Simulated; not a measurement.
# BH3S (triplet): correlated methods under varied settings at distance B1–H4 along a hydrogen transfer = 1.308 Å

What do other methods and options give for BH3S (triplet) at this geometry, and how long do they take?

Computed with an electronic-structure code, Gaussian basis. Level: the settings change from run to run.

12 further runs of the same task are left out: 7 for a known fault of the program, 5 that didn't finish.

### Step 1. The geometry

The geometry derives from fragments relaxed apart (PBE0/def2-TZVP) and kept rigid, so it is no stationary point. A hydrogen atom is moved between rigid fragments.

5 atoms, charge 0, spin multiplicity 3.

Atoms are counted from 1 here; the program's logs count them from 0.

Bond lengths: B1–H2 1.193 Å, B1–H3 1.193 Å, B1–H4 1.308 Å. Angles: H2–B1–H3 120.0°, H2–B1–H4 120.0°, H3–B1–H4 120.0°.

### Step 2. NEVPT2(2,5)/cc-pVDZ

File in.yaml:

```yaml
crystal:
  periodic: [false, false, false]
  atoms:
    - {symbol: B, position_ang: [-2.081509, 0.000000, 0.000000]}
    - {symbol: H, position_ang: [-2.678242, 1.033571, 0.000000]}
    - {symbol: H, position_ang: [-2.678242, -1.033571, 0.000000]}
    - {symbol: H, position_ang: [-0.773509, 0.000000, 0.000000]}
    - {symbol: S, position_ang: [0.894491, 0.000000, 0.000000]}
basis:
  gaussian: {orbitals: cc-pVDZ}
magnetization: {spin_polarized: false, initial_magnetization: 2}
correlation: {method: sc_nevpt2, electrons: outside_noble_gas, active_space: {window: {electrons: 2, orbitals: 5}}}
accuracy: high
```

Started as:

```sh
dft run in.yaml --threads 1 --pin off --events-out ev --progress --plain --max-ram 2393MiB
```

The program printed:

```text
Functional definition: HF
  name "HF"
  cite "Fock, Z. Phys. 61, 126 (1930) doi:10.1007/BF01340294"
  parent pbe
  exchange = exact_x
  correlation = 0
986 factors; integrals over basis functions are off by at most 3.9e-9 eV
mean field evaluation 1: about -11532.1923 eV, gradient 1.1e1 eV
mean field evaluation 2: about -11532.2114 eV, gradient 1.1e1 eV
mean field evaluation 4: about -11533.2534 eV, gradient 1.5e0 eV
mean field evaluation 8: about -11533.3021 eV, gradient 2.8e-1 eV
mean field evaluation 16: about -11533.3041 eV, gradient 1.7e-8 eV
mean field evaluation 32: about -11533.2689 eV, gradient 2.0e-1 eV
mean field evaluation 64: about -11533.3041 eV, gradient 4.0e-2 eV
mean field evaluation 96: about -11532.1289 eV, gradient 8.2e-1 eV
mean field -11533.30410005 eV, -423.8411081224 hartree, gradient 1.3e-8 eV, S^2 2.000000; 10 other end points of the search recorded, 0 dependent functions left out
reference -11533.30410005 eV, -423.8411081224 hartree; 13, 11 occupied and 34, 36 virtual orbitals, 986 factors
state -11533.42067389 eV, -423.8453921320 hartree
state -11533.42067389 eV, -423.8453921320 hartree; corrected -11538.66868995 eV, -424.0382531652 hartree
WARN: 1 active orbitals are nearly empty or full. The corrections depend on them more than the energy does, and are more stable in an active space without them
Total energy: -11538.66868995 eV, -424.0382531652 hartree
```

Run time: 6 s. Hardware: 1 thread of Intel Xeon Platinum 8488C, shared host.

From the report: 8 determinants; active occupations 1.00, 1.00, 0.00, 0.00, 0.00. The report marks this result as in doubt.

### Step 3. CASSCF(2,7)/cc-pVDZ

Changes to in.yaml since step 2:

```diff
@@ -11,3 +11,4 @@
 magnetization: {spin_polarized: false, initial_magnetization: 2}
-correlation: {method: sc_nevpt2, electrons: outside_noble_gas, active_space: {window: {electrons: 2, orbitals: 5}}}
+hamiltonian: {pseudopotentials: {relativity: scalar}}
+correlation: {active_space: {window: {electrons: 2, orbitals: 7}, states: [{multiplicity: 3, weights: [1, 0.5, 0.5, 0.5]}]}}
 accuracy: high
```

Same command.

The program printed, shortened:

```text
Functional definition: HF
  name "HF"
  cite "Fock, Z. Phys. 61, 126 (1930) doi:10.1007/BF01340294"
  parent pbe
[...]
986 factors; integrals over basis functions are off by at most 3.9e-9 eV
[...]
mean field -11559.62342198 eV, -424.8083253635 hartree, gradient 1.4e-8 eV, S^2 2.000000; 10 other end points of the search recorded, 0 dependent functions left out
reference -11559.62342198 eV, -424.8083253635 hartree; 13, 11 occupied and 34, 36 virtual orbitals, 986 factors
state -11559.16035955 eV, -424.7913081332 hartree
state -11556.17297456 eV, -424.6815237597 hartree
state -11552.60270445 eV, -424.5503187533 hartree
state -11549.81978773 eV, -424.4480484499 hartree
the orbitals are reached from a further start. From the first start the search ends at -11555.38076219 eV, -424.6524104921 hartree
Total energy: -11555.38323717 eV, -424.6525014459 hartree
Relativity: scalar
```

Wall time 6.5 s (1 thread of Intel Xeon Platinum 8488C, shared host).

From the report: 49 determinants; active occupations (of the averaged states) 0.80, 0.59, 0.40, 0.20, 0.01, 0.00, 0.00.

### Step 4. CCSDT on UHF/STO-3G

File in.yaml:

```yaml
crystal:
  periodic: [false, false, false]
  atoms:
    - {symbol: B, position_ang: [-2.081509, 0.000000, 0.000000]}
    - {symbol: H, position_ang: [-2.678242, 1.033571, 0.000000]}
    - {symbol: H, position_ang: [-2.678242, -1.033571, 0.000000]}
    - {symbol: H, position_ang: [-0.773509, 0.000000, 0.000000]}
    - {symbol: S, position_ang: [0.894491, 0.000000, 0.000000]}
basis:
  gaussian: {orbitals: STO-3G}
magnetization: {spin_polarized: true, initial_magnetization: 2}
correlation: {method: ccsdt, electrons: valence}
```

Same command.

The program printed, shortened:

```text
Functional definition: HF
  name "HF"
  cite "Fock, Z. Phys. 61, 126 (1930) doi:10.1007/BF01340294"
  parent pbe
[...]
264 factors; integrals over basis functions are off by at most 6.4e-8 eV
[...]
mean field -11405.77369051 eV, -419.1544520150 hartree, gradient 1.2e-6 eV, S^2 2.011094; 17 other end points of the search recorded, 0 dependent functions left out
determinant -11405.77369051 eV, -419.1544520150 hartree, with singles and doubles -11407.35323885 eV, -419.2124993458 hartree
determinant -11405.75079240 eV, -419.1536105251 hartree, with singles and doubles -11407.32549172 eV, -419.2114796578 hartree
determinant -11404.99563429 eV, -419.1258589766 hartree, with singles and doubles -11406.52442760 eV, -419.1820410945 hartree
determinant -11402.20577689 eV, -419.0233336080 hartree, with singles and doubles -11404.33566214 eV, -419.1016054474 hartree
determinant -11405.77369051 eV, -419.1544520150 hartree, with singles and doubles -11407.35314310 eV, -419.2124958274 hartree
determinant -11405.75079240 eV, -419.1536105251 hartree, with singles and doubles -11407.32549137 eV, -419.2114796449 hartree
6 core orbitals not correlated: weight in the atoms' cores, before any rotation towards them, 1.000 or more for the frozen orbitals, at most 0.000 for the correlated occupied ones
reference -11405.77369051 eV, -419.1544520150 hartree; 7, 5 occupied and 4, 6 virtual orbitals, 264 factors
second order -1.07076854 eV of doubles, -0.00000000 eV of singles
cycle   1  -1.39550915 eV  change   -3.2e-1 eV  update   4.4e-2
[...]
cycle  18  -1.59397804 eV  change    1.8e-7 eV  update   1.3e-6
Total energy: -11407.36766855 eV, -419.2130296277 hartree
```

Wall time 1.2 s (1 thread of Intel Xeon Platinum 8488C, shared host).

From the report: ⟨S²⟩ of the determinant 2.011 (pure triplet: 2.00); correlation -1.5940 eV; T1 0.006; largest double amplitude 0.06.

### Step 5. CCSD/STO-3G

Changes to in.yaml since step 4:

```diff
@@ -10,3 +10,4 @@
   gaussian: {orbitals: STO-3G}
-magnetization: {spin_polarized: true, initial_magnetization: 2}
-correlation: {method: ccsdt, electrons: valence}
+magnetization: {spin_polarized: false, initial_magnetization: 2}
+hamiltonian: {xc: {name: B3LYP}}
+correlation: {method: ccsd, electrons: all}
```

The command is unchanged.

The program printed, shortened:

```text
Functional definition: B3LYP
  name "B3LYP"
  cite "Stephens, Devlin, Chabalowski & Frisch, J. Phys. Chem. 98, 11623 (1994) doi:10.1021/j100096a001"
  cite "Becke, Phys. Rev. A 38, 3098 (1988) doi:10.1103/PhysRevA.38.3098"
  cite "Lee, Yang & Parr, Phys. Rev. B 37, 785 (1988) doi:10.1103/PhysRevB.37.785"
  cite "Vosko, Wilk & Nusair, Can. J. Phys. 58, 1200 (1980) doi:10.1139/p80-159"
[...]
195 factors; integrals over basis functions are off by at most 3.2e-5 eV
[...]
mean field -11427.29476490 eV, -419.9453369116 hartree, gradient 3.2e-6 eV, S^2 2.000000; 4 other end points of the search recorded, 0 dependent functions left out
[...]
reference -11405.46817600 eV, -419.1432245641 hartree; 13, 11 occupied and 4, 6 virtual orbitals, 195 factors
second order -1.18824055 eV of doubles, -0.19336494 eV of singles
cycle   1  -1.71179928 eV  change   -3.3e-1 eV  update   4.9e-2
[...]
cycle   9  -1.89976056 eV  change   -1.4e-5 eV  update   2.6e-5
Total energy: -11407.36793656 eV, -419.2130394770 hartree
```

Run time: 1.2 s. Hardware: 1 thread of Intel Xeon Platinum 8488C, shared host.

From the report: correlation -1.8998 eV; T1 0.017; largest double amplitude 0.06. The orbitals are Kohn-Sham ones, so correlation energy and T1 don't compare with those on Hartree-Fock orbitals.

### Step 6. MP2 on UHF/def2-SVP

Changes to in.yaml since step 5:

```diff
@@ -9,5 +9,4 @@
 basis:
-  gaussian: {orbitals: STO-3G}
-magnetization: {spin_polarized: false, initial_magnetization: 2}
-hamiltonian: {xc: {name: B3LYP}}
-correlation: {method: ccsd, electrons: all}
+  gaussian: {orbitals: def2-SVP}
+magnetization: {spin_polarized: true, initial_magnetization: 2}
+correlation: {method: mp2, electrons: valence}
```

Launched as before.

The program printed, shortened:

```text
Functional definition: HF
  name "HF"
  cite "Fock, Z. Phys. 61, 126 (1930) doi:10.1007/BF01340294"
  parent pbe
[...]
462 factors; integrals over basis functions are off by at most 1.3e-3 eV
[...]
mean field -11529.39300329 eV, -423.6973779675 hartree, gradient 2.4e-6 eV, S^2 2.020255; 8 other end points of the search recorded, 0 dependent functions left out
6 core orbitals not correlated: weight in the atoms' cores, before any rotation towards them, 1.000 or more for the frozen orbitals, at most 0.000 for the correlated occupied ones
reference -11529.39300329 eV, -423.6973779675 hartree; 7, 5 occupied and 34, 36 virtual orbitals, 462 factors
second order -5.08094284 eV of doubles, -0.00000000 eV of singles
Total energy: -11534.47394613 eV, -423.8840991729 hartree
```

It took 0.78 s on 1 thread of Intel Xeon Platinum 8488C, shared host.

From the report: ⟨S²⟩ of the determinant 2.020 (pure triplet: 2.00).

### Step 7. CASSCF(2,9)/cc-pVDZ

Changes to in.yaml since step 6:

```diff
@@ -9,4 +9,5 @@
 basis:
-  gaussian: {orbitals: def2-SVP}
-magnetization: {spin_polarized: true, initial_magnetization: 2}
-correlation: {method: mp2, electrons: valence}
+  gaussian: {orbitals: cc-pVDZ}
+magnetization: {spin_polarized: false, initial_magnetization: 2}
+correlation: {active_space: {window: {electrons: 2, orbitals: 9}, states: [{multiplicity: 3, weights: [1, 1, 1, 1]}]}}
+output: {forces: true}
```

Launched as before.

The program printed, shortened:

```text
Functional definition: HF
  name "HF"
  cite "Fock, Z. Phys. 61, 126 (1930) doi:10.1007/BF01340294"
  parent pbe
[...]
872 factors; integrals over basis functions are off by at most 2.5e-7 eV
[...]
mean field -11533.30410004 eV, -423.8411081221 hartree, gradient 3.5e-6 eV, S^2 2.000000; 10 other end points of the search recorded, 0 dependent functions left out
reference -11533.30410004 eV, -423.8411081221 hartree; 13, 11 occupied and 34, 36 virtual orbitals, 872 factors
state -11532.77693772 eV, -423.8217352641 hartree
state -11529.96100865 eV, -423.7182517798 hartree
state -11526.41559069 eV, -423.5879600729 hartree
state -11523.47039173 eV, -423.4797260072 hartree
[...]
Total energy: -11528.15598220 eV, -423.6519182810 hartree
Atom 0 at    -2.081509     0.000000     0.000000 Å, force    -1.594976    -0.000000     0.000000 eV/Å
Atom 1 at    -2.678242     1.033571     0.000000 Å, force     0.386486     0.540831    -0.000000 eV/Å
Atom 2 at    -2.678242    -1.033571     0.000000 Å, force     0.386486    -0.540831     0.000000 eV/Å
Atom 3 at    -0.773509     0.000000     0.000000 Å, force     2.113201     0.000000    -0.000000 eV/Å
Atom 4 at     0.894491     0.000000     0.000000 Å, force    -1.291197    -0.000000     0.000000 eV/Å
Dipole moment:     0.680482     0.000000    -0.000000 e Å
```

Run time: 10 s. Hardware: 1 thread of Intel Xeon Platinum 8488C, shared host.

From the report: 81 determinants; active occupations (of the averaged states) 0.75, 0.50, 0.49, 0.25, 0.01, 0.00, 0.00, 0.00, 0.00.

### Step 8. CCSD/6-31G*

Changes to in.yaml since step 7:

```diff
@@ -9,5 +9,7 @@
 basis:
-  gaussian: {orbitals: cc-pVDZ}
+  gaussian: {orbitals: "6-31G*", point_charges: [{charge: 1.00, position_ang: [5.176, 0.728, 0.810]}]}
 magnetization: {spin_polarized: false, initial_magnetization: 2}
-correlation: {active_space: {window: {electrons: 2, orbitals: 9}, states: [{multiplicity: 3, weights: [1, 1, 1, 1]}]}}
+hamiltonian: {xc: {name: PBE0}}
+correlation: {method: ccsd, electrons: outside_noble_gas}
+scf: {omitted_lower_state_checks: [cluster_reference]}
 output: {forces: true}
```

The command is unchanged.

The program printed, shortened:

```text
Functional definition: PBE0
  name "PBE0"
  cite "Adamo & Barone, J. Chem. Phys. 110, 6158 (1999) doi:10.1063/1.478522"
  cite "Perdew, Burke & Ernzerhof, Phys. Rev. Lett. 77, 3865 (1996) doi:10.1103/PhysRevLett.77.3865"
  parent pbe
[...]
401 factors; integrals over basis functions are off by at most 8.5e-4 eV
[...]
mean field -11551.12552511 eV, -424.4960334136 hartree, gradient 5.3e-6 eV, S^2 2.000000; 4 other end points of the search recorded, 0 dependent functions left out
6 core orbitals not correlated: weight in the atoms' cores, before any rotation towards them, 1.000 or more for the frozen orbitals, at most 0.000 for the correlated occupied ones
reference -11532.61900675 eV, -423.8159314082 hartree; 7, 5 occupied and 27, 29 virtual orbitals, 401 factors
second order -4.67601664 eV of doubles, -0.24633793 eV of singles
cycle   1  -5.52857939 eV  change   -6.1e-1 eV  update   5.6e-2
[...]
cycle   9  -5.75213673 eV  change    3.1e-9 eV  update   1.6e-8
[...]
Total energy: -11538.37114348 eV, -424.0273185340 hartree
Atom 0 at    -2.081509     0.000000     0.000000 Å, force    -0.016089    -0.012660    -0.003568 eV/Å
Atom 1 at    -2.678242     1.033571     0.000000 Å, force     0.259033     0.129312    -0.003716 eV/Å
Atom 2 at    -2.678242    -1.033571     0.000000 Å, force     0.261729    -0.121851     0.004682 eV/Å
Atom 3 at    -0.773509     0.000000     0.000000 Å, force    -2.156501    -0.003027     0.022325 eV/Å
Atom 4 at     0.894491     0.000000     0.000000 Å, force     1.745987     0.028640    -0.008931 eV/Å
Dipole moment:    -0.557187    -0.013955    -0.014131 e Å
Checks for a lower state left out: cluster_reference
```

Wall time 7 s (1 thread of Intel Xeon Platinum 8488C, shared host).

From the report: correlation -5.7521 eV; T1 0.019; largest double amplitude 0.04. The orbitals are Kohn-Sham ones, so correlation energy and T1 don't compare with those on Hartree-Fock orbitals.

### Step 9. CCSD(T)/cc-pVDZ

File in.yaml:

```yaml
crystal:
  periodic: [false, false, false]
  atoms:
    - {symbol: B, position_ang: [-2.081509, 0.000000, 0.000000]}
    - {symbol: H, position_ang: [-2.678242, 1.033571, 0.000000]}
    - {symbol: H, position_ang: [-2.678242, -1.033571, 0.000000]}
    - {symbol: H, position_ang: [-0.773509, 0.000000, 0.000000]}
    - {symbol: S, position_ang: [0.894491, 0.000000, 0.000000]}
basis:
  gaussian: {orbitals: cc-pVDZ}
magnetization: {spin_polarized: false, initial_magnetization: 2}
hamiltonian: {xc: {name: r2SCAN}}
correlation: {method: ccsd_t, electrons: all}
```

The command is unchanged.

The program printed, shortened:

```text
Functional definition: r2SCAN
  name "r2SCAN"
  cite "Furness, Kaplan, Ning, Perdew & Sun, J. Phys. Chem. Lett. 11, 8208 (2020) doi:10.1021/acs.jpclett.0c02405"
  cite "Furness, Kaplan, Ning, Perdew & Sun, J. Phys. Chem. Lett. 11, 9248 (2020) doi:10.1021/acs.jpclett.0c03077"
  parent r2scan
[...]
453 factors; integrals over basis functions are off by at most 1.8e-3 eV
[...]
mean field -11555.06906209 eV, -424.6409557248 hartree, gradient 9.2e-6 eV, S^2 2.000000; 6 other end points of the search recorded, 0 dependent functions left out
[...]
reference -11532.96266352 eV, -423.8285605614 hartree; 13, 11 occupied and 34, 36 virtual orbitals, 453 factors
second order -5.71975876 eV of doubles, -0.35251140 eV of singles
cycle   1  -6.74273793 eV  change   -6.7e-1 eV  update   6.1e-2
[...]
cycle  10  -7.00849625 eV  change    8.5e-6 eV  update   1.7e-5
perturbative correction -0.14165595 eV, -0.0052057603 hartree
Total energy: -11540.11281572 eV, -424.0913238083 hartree
```

Wall time 12 s (1 thread of Intel Xeon Platinum 8488C, shared host).

From the report: correlation -7.1502 eV; T1 0.018; largest double amplitude 0.04. The orbitals are Kohn-Sham ones, so correlation energy and T1 don't compare with those on Hartree-Fock orbitals.

### Step 10. All runs side by side

Where basis and cores are those of an earlier UCCSDT(Q)/cc-pVDZ run (-11539.9381 eV), and the state is the same kind, the miss against it is given. † marks a result that the program doubts.

```tsv
level	correlated	functions	energy (eV)	from UCCSDT(Q) (meV)	time
NEVPT2(2,5)/cc-pVDZ †	outside noble gas	47	-11538.6687	1269.4	6 s
CASSCF(2,7)/cc-pVDZ (mean of several states, relativity set)		47	-11555.3832		6.5 s
CCSDT on UHF/STO-3G	valence	17	-11407.3677		1.2 s
CCSD/STO-3G (on B3LYP orbitals)	all	17	-11407.3679		1.2 s
MP2 on UHF/def2-SVP	valence	47	-11534.4739		0.78 s
CASSCF(2,9)/cc-pVDZ (mean of several states)		47	-11528.1560		10 s
CCSD/6-31G* (beside a point charge, on PBE0 orbitals)	outside noble gas	40	-11538.3711		7 s
CCSD(T)/cc-pVDZ (on r2SCAN orbitals)	all	47	-11540.1128		12 s
```

### Step 11. Results

| quantity | value |
| --- | --- |
| runs | 8 |
| quickest | MP2 on UHF/def2-SVP, 0.78 s |
| slowest | CCSD(T)/cc-pVDZ (on r2SCAN orbitals), 12 s |

What this shows: Total energies in different bases, with other cores or another treatment of relativity can't be set against each other. CCSD(T)/cc-pVDZ (on r2SCAN orbitals) took 15 times as long as MP2 on UHF/def2-SVP; the jobs differ in more than the method.
